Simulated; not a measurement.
Question: CeO2 (fluorite, Fm-3m) is relaxed with the unnamed program at the LDA level (PAW). What lattice parameters of the conventional cell result?

Answer: a = 5.359 Å.

Question: Is it a metal or does it have a gap at this level?

Answer: A gap of 2.02 eV, indirect.

Measured, for comparison: a (Å) 5.391 [0 K or low temperature; 0 K; as given in arXiv:2411.06536] against 5.359. The calculation is for a static lattice.

The cell was relaxed with LDA under the symmetry of its start; phonons on a q-mesh show no instability. The run is not spin-polarised. The 4f shell is in the valence. No Hubbard U is applied. Spin–orbit coupling is left out wherever it is not named.

Potentials: the later of the program's two PAW sets.
